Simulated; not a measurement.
For rock-salt YN, RPBE (plane waves, PAW) gives:

lattice parameter a: 4.940 Å
bulk modulus B0: 150 GPa

**Question.** What does r²SCANh (plane waves, PAW) give for the same quantities?

**Answer.** 
- lattice constant a: 4.890 Å (drops by 1.0 %)
- bulk modulus: 173 GPa (goes up by 15 %)

For comparison: lattice constant a 4.877 Å (measured, temperature not stated, not corrected to a static lattice; as tabulated in Soto et al. (2007), arXiv:cond-mat/0703568).

Changes are worked out from the printed values.

Unless a cell is named, each level is at its own relaxed cell (RPBE 15.07, r²SCANh 14.62 Å³/atom).

The program's density-functional and Hartree–Fock values are scalar-relativistic unless marked +SOC, with PAW data made under PBE.
